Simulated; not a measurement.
System: rock-salt SrSe. Method: HSE06 (plane waves, PAW).

Run with plane-wave cutoff 460 eV, 8×8×8 k mesh, Fermi–Dirac smearing 0.01 eV, scalar-relativistic PAW data made under PBE.

Energies at three volumes about the minimum:

```
V (Å³/atom)  E − E_lowest (meV/atom)
-----------  -----------------------
30.068                          2.33
30.559                          0.00
31.610                          2.31
```

Task: Fit a parabola by hand: where is the minimum, what lattice constant follows, and what is the bulk modulus?

Result: Slopes: (0.00 − 2.33)/(30.559 − 30.068) = -4.745 and (2.31 − 0.00)/(31.610 − 30.559) = 2.198 meV/Å³. Curvature E″ = 2 × (2.198 − (-4.745))/(31.610 − 30.068) = 9.005 meV/Å⁶. From the middle of the first interval, the slope vanishes at V0 = 30.3135 − (-4.745)/9.005 = 30.840 Å³/atom. B = V0 E″ = 30.840 × 9.005 meV/Å³ × 0.1602 GPa per meV/Å³ = 44.5 GPa. With 8 atoms in the cube, a = (8 × 30.840)^(1/3) = 6.272 Å. The full Birch–Murnaghan fit to all volumes gives V0 = 30.823 Å³/atom and B0 = 43.8 GPa.

Measured, for comparison: lattice constant a 6.234 Å (room temperature, not corrected to a static lattice; as tabulated in Lucero et al. (2012), arXiv:1111.4515).
